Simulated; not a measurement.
**AlC+ (triplet): correlated methods under varied settings**

Aim: run AlC+ (triplet) at one geometry under a spread of methods and options, and see what each costs and gives.

The runs use an electronic-structure code, Gaussian basis; the settings change from run to run.

14 further runs of the same task are left out: 4 that didn't finish, 10 set aside as unsound or not needed.

### Step 1. What is computed

The geometry is a PBE0/def2-TZVP stationary point (not a proven minimum) of the parent state, kept for this charge and spin.

2 atoms, charge 1, spin multiplicity 3.

Atoms are counted from 1 here; the program's logs count them from 0.

Bond lengths: Al1–C2 1.967 Å.

### Step 2. MP2 on ROHF/STO-3G

File in.yaml:

```yaml
crystal:
  periodic: [false, false, false]
  atoms:
    - {symbol: Al, position_ang: [0.000000, 0.000000, 0.000000]}
    - {symbol: C, position_ang: [0.000000, 0.000000, 1.966767]}
basis:
  gaussian: {orbitals: STO-3G}
total_charge: 1
magnetization: {spin_polarized: false, initial_magnetization: 2}
correlation: {method: mp2, electrons: valence}
```

On the command line:

```console
$ dft run in.yaml --threads 1 --pin off --events-out ev --progress --plain --max-ram 2393MiB
```

The program printed:

```text
Functional definition: HF
  name "HF"
  cite "Fock, Z. Phys. 61, 126 (1930) doi:10.1007/BF01340294"
  parent pbe
  exchange = exact_x
  correlation = 0
155 factors; integrals over basis functions are off by at most 2.6e-5 eV
mean field evaluation 1: about -7507.9421 eV, gradient 2.3e1 eV
mean field evaluation 2: about -7507.9499 eV, gradient 2.3e1 eV
mean field evaluation 4: about -7511.1777 eV, gradient 5.9e0 eV
mean field evaluation 8: about -7511.8493 eV, gradient 1.0e0 eV
mean field evaluation 16: about -7511.8898 eV, gradient 1.3e-6 eV
mean field evaluation 32: about -7511.9796 eV, gradient 4.0e-1 eV
mean field evaluation 64: about -7511.9882 eV, gradient 7.4e-1 eV
mean field evaluation 96: about -7511.8898 eV, gradient 2.5e-5 eV
mean field -7512.00383545 eV, -276.0610491335 hartree, gradient 1.9e-6 eV, S^2 2.000000; 11 other end points of the search recorded, 0 dependent functions left out
mean field evaluation 128: about -7512.8465 eV, gradient 9.9e-3 eV
unrestricted determinant -7512.84651298 eV, -276.0920169619 hartree, S^2 2.6551
6 core orbitals not correlated: weight in the atoms' cores, before any rotation towards them, 1.000 or more for the frozen orbitals, at most 0.000 for the correlated occupied ones
reference -7512.00383545 eV, -276.0610491335 hartree; 4, 2 occupied and 4, 6 virtual orbitals, 155 factors
second order -1.13764212 eV of doubles, -0.04212008 eV of singles
Total energy: -7513.18359765 eV, -276.1044045947 hartree
```

Run time: 0.18 s. Hardware: 1 thread of Arm Neoverse V1, shared host.

### Step 3. CCSD(T) on ROHF/6-31G

File in.yaml:

```yaml
crystal:
  periodic: [false, false, false]
  atoms:
    - {symbol: Al, position_ang: [0.000000, 0.000000, 0.000000]}
    - {symbol: C, position_ang: [0.000000, 0.000000, 1.966767]}
basis:
  gaussian: {orbitals: 6-31G, point_charges: [{charge: -1.00, position_ang: [3.285, 0.642, -0.494]}]}
total_charge: 1
magnetization: {spin_polarized: false, initial_magnetization: 2}
correlation: {method: ccsd_t, electrons: all, diis_vectors: 2}
scf: {lower_state_search: light}
```

Same command.

The program printed (excerpt; [...] marks lines left out):

```text
Functional definition: HF
  name "HF"
  cite "Fock, Z. Phys. 61, 126 (1930) doi:10.1007/BF01340294"
  parent pbe
[...]
265 factors; integrals over basis functions are off by at most 1.1e-4 eV
[...]
mean field -7604.42270052 eV, -279.4573797812 hartree, gradient 2.9e-6 eV, S^2 2.000000; 14 other end points of the search recorded, 0 dependent functions left out
[...]
determinant -7604.42270052 eV, -279.4573797812 hartree, with singles and doubles -7607.37360418 eV, -279.5658234906 hartree
determinant -7603.97338575 eV, -279.4408677682 hartree, with singles and doubles -7606.63481511 eV, -279.5386734930 hartree
determinant -7603.94781908 eV, -279.4399282102 hartree, with singles and doubles -7606.54790475 eV, -279.5354795963 hartree
determinant -7602.04951900 eV, -279.3701669692 hartree, with singles and doubles -7604.41236568 eV, -279.4569999831 hartree
determinant -7601.74043483 eV, -279.3588083353 hartree, with singles and doubles -7603.95145157 eV, -279.4400617017 hartree
determinant -7603.66065618 eV, -279.4293751682 hartree, with singles and doubles -7607.39677195 eV, -279.5666748903 hartree
determinant -7603.66065618 eV, -279.4293751682 hartree, with singles and doubles -7607.39709866 eV, -279.5666868967 hartree
determinant -7604.42270052 eV, -279.4573797812 hartree, with singles and doubles -7607.42921276 eV, -279.5678670682 hartree
unrestricted determinant -7605.52723854 eV, -279.4979708047 hartree, S^2 2.7960
reference -7604.42270052 eV, -279.4573797812 hartree; 10, 8 occupied and 12, 14 virtual orbitals, 265 factors
second order -1.85037828 eV of doubles, -0.04278226 eV of singles
cycle   1  -3.00651058 eV  change    1.7e-6 eV  update   3.6e-6
perturbative correction -0.13196669 eV, -0.0048496866 hartree
Total energy: -7607.56117780 eV, -279.5727166938 hartree
```

Run time: 2.4 s. Hardware: 1 thread of Arm Neoverse V1, shared host.

From the report: correlation -3.1385 eV; T1 0.084; largest double amplitude 0.22.

### Step 4. MRCISD+Q(2,3)/6-31G

File in.yaml:

```yaml
crystal:
  periodic: [false, false, false]
  atoms:
    - {symbol: Al, position_ang: [0.000000, 0.000000, 0.000000]}
    - {symbol: C, position_ang: [0.000000, 0.000000, 1.966767]}
basis:
  gaussian: {orbitals: 6-31G}
total_charge: 1
magnetization: {spin_polarized: false, initial_magnetization: 2}
correlation: {method: fic_mrcisd_q, electrons: outside_noble_gas, active_space: {window: {electrons: 2, orbitals: 3}}}
accuracy: high
```

The command is unchanged.

The program printed (excerpt; [...] marks lines left out):

```text
Functional definition: HF
  name "HF"
  cite "Fock, Z. Phys. 61, 126 (1930) doi:10.1007/BF01340294"
  parent pbe
[...]
470 factors; integrals over basis functions are off by at most 2.9e-9 eV
[...]
mean field -7599.86812664 eV, -279.2900022783 hartree, gradient 1.9e-8 eV, S^2 2.000000; 17 other end points of the search recorded, 0 dependent functions left out
reference -7599.86589472 eV, -279.2899202567 hartree; 10, 8 occupied and 12, 14 virtual orbitals, 470 factors
state -7599.86812664 eV, -279.2900022783 hartree
contracted CI cycle   1: correlation 0.00000000 eV, 0.0000000000 hartree, residual 8.81e0 eV
contracted CI cycle   2: correlation -2.28320931 eV, -0.0839063947 hartree, residual 2.81e0 eV
contracted CI cycle   3: correlation -2.61781729 eV, -0.0962030110 hartree, residual 1.46e0 eV
contracted CI cycle   4: correlation -2.71932912 eV, -0.0999335021 hartree, residual 7.14e-1 eV
[...]
contracted CI cycle  13: correlation -2.74329744 eV, -0.1008143216 hartree, residual 1.92e-4 eV
contracted CI cycle  14: correlation -2.74329745 eV, -0.1008143217 hartree, residual 7.13e-5 eV
contracted CI cycle  15: correlation -2.74329745 eV, -0.1008143217 hartree, residual 3.10e-5 eV
contracted CI cycle  16: correlation -2.74329745 eV, -0.1008143217 hartree, residual 1.29e-5 eV
contracted CI cycle  17: correlation -2.74329745 eV, -0.1008143217 hartree, residual 4.80e-6 eV
contracted CI cycle  18: correlation -2.74329745 eV, -0.1008143217 hartree, residual 2.12e-6 eV
contracted CI cycle  19: correlation -2.74329745 eV, -0.1008143217 hartree, residual 8.52e-7 eV
contracted CI cycle  20: correlation -2.74329745 eV, -0.1008143217 hartree, residual 3.34e-7 eV
contracted CI cycle  21: correlation -2.74329745 eV, -0.1008143217 hartree, residual 1.21e-7 eV
state -7599.86812664 eV, -279.2900022783 hartree; corrected -7603.15298480 eV, -279.4107185893 hartree
WARN: 1 active orbitals are nearly empty or full. The corrections depend on them more than the energy does, and are more stable in an active space without them
Total energy: -7603.15298480 eV, -279.4107185893 hartree
```

It took 1.7 s on 1 thread of Arm Neoverse V1, shared host.

From the report: 9 determinants; active occupations 1.00, 1.00, 0.00. 

### Step 5. CCSD on UHF/cc-pVTZ

File in.yaml:

```yaml
crystal:
  periodic: [false, false, false]
  atoms:
    - {symbol: Al, position_ang: [0.000000, 0.000000, 0.000000]}
    - {symbol: C, position_ang: [0.000000, 0.000000, 1.966767]}
basis:
  gaussian: {orbitals: cc-pVTZ}
total_charge: 1
magnetization: {spin_polarized: true, initial_magnetization: 2}
correlation: {method: ccsd, electrons: outside_noble_gas, diis_vectors: 4}
scf: {lower_state_search: off}
```

Launched as before.

The program printed (excerpt; [...] marks lines left out):

```text
Functional definition: HF
  name "HF"
  cite "Fock, Z. Phys. 61, 126 (1930) doi:10.1007/BF01340294"
  parent pbe
[...]
399 factors; integrals over basis functions are off by at most 1.5e-3 eV
[...]
mean field -7602.31394864 eV, -279.3798845789 hartree, gradient 6.6e-6 eV, S^2 2.796966; 0 other end points of the search recorded, 0 dependent functions left out
6 core orbitals not correlated: weight in the atoms' cores, before any rotation towards them, 1.000 or more for the frozen orbitals, at most 0.000 for the correlated occupied ones
reference -7602.31394864 eV, -279.3798845789 hartree; 4, 2 occupied and 54, 56 virtual orbitals, 399 factors
second order -2.66511489 eV of doubles, -0.00000000 eV of singles
cycle   1  -3.04213350 eV  change   -3.8e-1 eV  update   6.7e-2
[...]
cycle  20  -3.44476441 eV  change    5.7e-6 eV  update   3.5e-6
Total energy: -7605.75871304 eV, -279.5064773360 hartree
Checks for a lower state left out: stability, starts, cluster_reference, orbital_swaps, neighbouring_geometries, increment
```

Run time: 0.96 s. Hardware: 1 thread of Arm Neoverse V1, shared host.

From the report: ⟨S²⟩ of the determinant 2.797 (pure triplet: 2.00); correlation -3.4448 eV; T1 0.078; largest double amplitude 0.17. The determinant is far from a pure spin state, so its energy mixes those of several spin states (harmless only where they are near-degenerate, as at dissociation).

### Step 6. NEVPT2(4,7)/6-31G*

File in.yaml:

```yaml
crystal:
  periodic: [false, false, false]
  atoms:
    - {symbol: Al, position_ang: [0.000000, 0.000000, 0.000000]}
    - {symbol: C, position_ang: [0.000000, 0.000000, 1.966767]}
basis:
  gaussian: {orbitals: "6-31G*"}
total_charge: 1
magnetization: {spin_polarized: false, initial_magnetization: 2}
correlation: {method: sc_nevpt2, electrons: outside_noble_gas, active_space: {window: {electrons: 4, orbitals: 7}}}
```

Same command.

The program printed (excerpt; [...] marks lines left out):

```text
Functional definition: HF
  name "HF"
  cite "Fock, Z. Phys. 61, 126 (1930) doi:10.1007/BF01340294"
  parent pbe
[...]
307 factors; integrals over basis functions are off by at most 1.1e-3 eV
[...]
mean field -7600.26238302 eV, -279.3044909333 hartree, gradient 3.1e-6 eV, S^2 2.000000; 14 other end points of the search recorded, 0 dependent functions left out
reference -7600.25182499 eV, -279.3041029328 hartree; 10, 8 occupied and 24, 26 virtual orbitals, 307 factors
state -7602.21317995 eV, -279.3761813980 hartree
state -7602.21317995 eV, -279.3761813980 hartree; corrected -7604.11429193 eV, -279.4460459745 hartree
Total energy: -7604.11429193 eV, -279.4460459745 hartree
```

Run time: 1.5 s. Hardware: 1 thread of Arm Neoverse V1, shared host.

From the report: 112 determinants; active occupations 1.71, 0.99, 0.99, 0.27, 0.02, 0.02, 0.01.

### Step 7. CCSDT(Q)/B on ROHF/6-31++G**

File in.yaml:

```yaml
crystal:
  periodic: [false, false, false]
  atoms:
    - {symbol: Al, position_ang: [0.000000, 0.000000, 0.000000]}
    - {symbol: C, position_ang: [0.000000, 0.000000, 1.966767]}
basis:
  gaussian: {orbitals: "6-31++G**"}
total_charge: 1
magnetization: {spin_polarized: false, initial_magnetization: 2}
correlation: {method: ccsdt_q_b, electrons: outside_noble_gas}
scf: {omitted_lower_state_checks: [cluster_reference]}
```

Launched as before.

The program printed (excerpt; [...] marks lines left out):

```text
Functional definition: HF
  name "HF"
  cite "Fock, Z. Phys. 61, 126 (1930) doi:10.1007/BF01340294"
  parent pbe
[...]
644 factors; integrals over basis functions are off by at most 1.4e-7 eV
[...]
mean field -7600.29661928 eV, -279.3057490924 hartree, gradient 4.5e-6 eV, S^2 2.000000; 14 other end points of the search recorded, 0 dependent functions left out
6 core orbitals not correlated: weight in the atoms' cores, before any rotation towards them, 1.000 or more for the frozen orbitals, at most 0.000 for the correlated occupied ones
reference -7600.29661928 eV, -279.3057490924 hartree; 4, 2 occupied and 32, 34 virtual orbitals, 644 factors
second order -2.86962548 eV of doubles, -0.09609653 eV of singles
cycle   1  -3.50741123 eV  change   -5.4e-1 eV  update   1.1e-1
[...]
cycle  36  -4.37662588 eV  change    1.4e-7 eV  update   1.8e-7
perturbative correction -0.01549543 eV, -0.0005694467 hartree
Total energy: -7604.68874060 eV, -279.4671565737 hartree
Checks for a lower state left out: cluster_reference
```

It took 11 s on 1 thread of Arm Neoverse V1, shared host.

From the report: correlation -4.3921 eV; T1 0.160; largest double amplitude 0.23.

### Step 8. BCCD on ROHF/6-31++G**

Changes to in.yaml since step 7:

```diff
@@ -9,3 +9,4 @@
 magnetization: {spin_polarized: false, initial_magnetization: 2}
-correlation: {method: ccsdt_q_b, electrons: outside_noble_gas}
-scf: {omitted_lower_state_checks: [cluster_reference]}
+correlation: {method: bccd, electrons: valence, diis_vectors: 1}
+scf: {lower_state_search: off}
+output: {forces: true}
```

The command is unchanged.

The program printed (excerpt; [...] marks lines left out):

```text
Functional definition: HF
  name "HF"
  cite "Fock, Z. Phys. 61, 126 (1930) doi:10.1007/BF01340294"
  parent pbe
[...]
348 factors; integrals over basis functions are off by at most 1.1e-3 eV
[...]
mean field -7600.29660157 eV, -279.3057484415 hartree, gradient 3.7e-6 eV, S^2 2.000000; 2 other end points of the search recorded, 0 dependent functions left out
6 core orbitals not correlated: weight in the atoms' cores, before any rotation towards them, 1.000 or more for the frozen orbitals, at most 0.000 for the correlated occupied ones
reference -7600.29660157 eV, -279.3057484415 hartree; 4, 2 occupied and 32, 34 virtual orbitals, 348 factors
second order -2.86959479 eV of doubles, -0.09609565 eV of singles
cycle   1  -3.57102226 eV  change   -6.0e-1 eV  update   1.1e-1
[...]
cycle  48  -4.10333593 eV  change   -3.6e-8 eV  update   7.5e-8
[...]
Total energy: -7604.39993749 eV, -279.4565432555 hartree
Atom 0 at     0.000000     0.000000     0.000000 Å, force     0.000000    -0.000000     0.007107 eV/Å
Atom 1 at     0.000000     0.000000     1.966767 Å, force    -0.000000     0.000000    -0.007107 eV/Å
Dipole moment:    -0.000654     0.000447    -0.632197 e Å
Checks for a lower state left out: starts, cluster_reference, orbital_swaps, neighbouring_geometries, increment
```

Run time: 5.5 s. Hardware: 1 thread of Arm Neoverse V1, shared host.

From the report: correlation -4.1033 eV; largest double amplitude 0.18.

### Step 9. CCSD(T) on UHF/def2-SVP

File in.yaml:

```yaml
crystal:
  periodic: [false, false, false]
  atoms:
    - {symbol: Al, position_ang: [0.000000, 0.000000, 0.000000]}
    - {symbol: C, position_ang: [0.000000, 0.000000, 1.966767]}
basis:
  gaussian: {orbitals: def2-SVP}
total_charge: 1
magnetization: {spin_polarized: true, initial_magnetization: 2}
correlation: {method: ccsd_t, electrons: all}
scf: {lower_state_search: light}
output: {forces: true}
```

Same command.

The program printed (excerpt; [...] marks lines left out):

```text
Functional definition: HF
  name "HF"
  cite "Fock, Z. Phys. 61, 126 (1930) doi:10.1007/BF01340294"
  parent pbe
[...]
302 factors; integrals over basis functions are off by at most 9.9e-4 eV
[...]
mean field -7598.72118323 eV, -279.2478528854 hartree, gradient 1.1e-6 eV, S^2 2.822536; 15 other end points of the search recorded, 0 dependent functions left out
determinant -7598.72118323 eV, -279.2478528854 hartree, with singles and doubles -7601.73295914 eV, -279.3585336087 hartree
determinant -7597.74036816 eV, -279.2118085965 hartree, with singles and doubles -7601.18094663 eV, -279.3382475233 hartree
determinant -7597.56240931 eV, -279.2052687294 hartree, with singles and doubles -7601.40563539 eV, -279.3465046828 hartree
determinant -7597.53164612 eV, -279.2041382029 hartree, with singles and doubles -7601.44097252 eV, -279.3478032984 hartree
[...]
determinant -7597.56240931 eV, -279.2052687294 hartree, with singles and doubles -7601.55463250 eV, -279.3519802257 hartree
determinant -7597.53164612 eV, -279.2041382029 hartree, with singles and doubles -7601.71232506 eV, -279.3577753201 hartree
determinant -7597.43378428 eV, -279.2005418468 hartree, with singles and doubles -7601.67352914 eV, -279.3563495964 hartree
reference -7598.72118323 eV, -279.2478528854 hartree; 10, 8 occupied and 22, 24 virtual orbitals, 302 factors
second order -2.30565854 eV of doubles, -0.00000000 eV of singles
cycle   1  -3.04856831 eV  change   -1.7e-7 eV  update   2.9e-6
[...]
cycle   3  -3.04856655 eV  change    8.8e-7 eV  update   8.5e-7
perturbative correction -0.15390967 eV, -0.0056560761 hartree
[...]
Total energy: -7601.92365945 eV, -279.3655417159 hartree
Atom 0 at     0.000000     0.000000     0.000000 Å, force    -0.000000     0.000000     0.206587 eV/Å
Atom 1 at     0.000000     0.000000     1.966767 Å, force     0.000000     0.000000    -0.206587 eV/Å
Dipole moment:     0.000000    -0.000000    -0.645157 e Å
```

It took 8.5 s on 1 thread of Arm Neoverse V1, shared host.

From the report: ⟨S²⟩ of the determinant 2.823 (pure triplet: 2.00); correlation -3.2025 eV; T1 0.043; largest double amplitude 0.17. The determinant is far from a pure spin state, so its energy mixes those of several spin states (harmless only where they are near-degenerate, as at dissociation).

### Step 10. CCSD on ROHF/cc-pVTZ-DK

File in.yaml:

```yaml
crystal:
  periodic: [false, false, false]
  atoms:
    - {symbol: Al, position_ang: [0.000000, 0.000000, 0.000000]}
    - {symbol: C, position_ang: [0.000000, 0.000000, 1.966767]}
basis:
  gaussian: {orbitals: cc-pVTZ-DK}
total_charge: 1
magnetization: {spin_polarized: false, initial_magnetization: 2}
correlation: {method: ccsd, electrons: outside_noble_gas}
```

Same command.

The program printed (excerpt; [...] marks lines left out):

```text
Functional definition: HF
  name "HF"
  cite "Fock, Z. Phys. 61, 126 (1930) doi:10.1007/BF01340294"
  parent pbe
[...]
399 factors; integrals over basis functions are off by at most 1.5e-3 eV
[...]
mean field -7613.40610043 eV, -279.7875136387 hartree, gradient 7.3e-6 eV, S^2 2.000000; 15 other end points of the search recorded, 0 dependent functions left out
[...]
determinant -7613.40610043 eV, -279.7875136387 hartree, with singles and doubles -7618.05958876 eV, -279.9585261808 hartree
determinant -7613.40429573 eV, -279.7874473174 hartree, with singles and doubles -7618.09523203 eV, -279.9598360466 hartree
determinant -7613.19936152 eV, -279.7799161239 hartree, with singles and doubles -7617.43211110 eV, -279.9354668019 hartree
determinant -7611.12704347 eV, -279.7037598403 hartree, with singles and doubles -7615.10265427 eV, -279.8498608424 hartree
[...]
determinant -7613.40429573 eV, -279.7874473174 hartree, with singles and doubles -7617.99810140 eV, -279.9562665618 hartree
determinant -7612.74988691 eV, -279.7633982368 hartree, with singles and doubles -7618.06993077 eV, -279.9589062424 hartree
determinant -7612.74988691 eV, -279.7633982368 hartree, with singles and doubles -7617.95559511 eV, -279.9547044847 hartree
unrestricted determinant -7614.55562529 eV, -279.8297578984 hartree, S^2 2.7920
6 core orbitals not correlated: weight in the atoms' cores, before any rotation towards them, 1.000 or more for the frozen orbitals, at most 0.000 for the correlated occupied ones
reference -7613.40429573 eV, -279.7874473174 hartree; 4, 2 occupied and 54, 56 virtual orbitals, 399 factors
second order -3.48579636 eV of doubles, -0.10734002 eV of singles
cycle   1  -4.59380583 eV  change   -1.7e-7 eV  update   1.6e-6
WARN: the results are in doubt because among natural orbitals full CI differs from the method by -0.145 eV
Total energy: -7617.99810157 eV, -279.9562665680 hartree
Relativity: scalar
In doubt: among natural orbitals full CI differs from the method by -0.145 eV
```

It took 10 s on 1 thread of Arm Neoverse V1, shared host.

From the report: correlation -4.5938 eV; T1 0.091; largest double amplitude 0.22. The program marks this result as in doubt; its last lines say why.

### Step 11. All runs side by side

 † marks a result that the program doubts.

```csv
level,correlated,functions,energy (eV),time
MP2 on ROHF/STO-3G,valence,14,-7513.1836,0.18 s
CCSD(T) on ROHF/6-31G (beside a point charge),all,22,-7607.5612,2.4 s
"MRCISD+Q(2,3)/6-31G †",outside noble gas,22,-7603.1530,1.7 s
CCSD on UHF/cc-pVTZ,outside noble gas,64,-7605.7587,0.96 s
"NEVPT2(4,7)/6-31G*",outside noble gas,34,-7604.1143,1.5 s
CCSDT(Q)/B on ROHF/6-31++G**,outside noble gas,42,-7604.6887,11 s
BCCD on ROHF/6-31++G**,valence,42,-7604.3999,5.5 s
CCSD(T) on UHF/def2-SVP,all,32,-7601.9237,8.5 s
CCSD on ROHF/cc-pVTZ-DK †,outside noble gas,64,-7617.9981,10 s
```

### Step 12. What came out

```
quantity                               value
    runs                                   9
quickest          MP2 on ROHF/STO-3G, 0.18 s
 slowest  CCSDT(Q)/B on ROHF/6-31++G**, 11 s
```

Total energies in different bases, with other cores or another treatment of relativity can't be set against each other. CCSDT(Q)/B on ROHF/6-31++G** took 61 times as long as MP2 on ROHF/STO-3G; the jobs differ in more than the method.
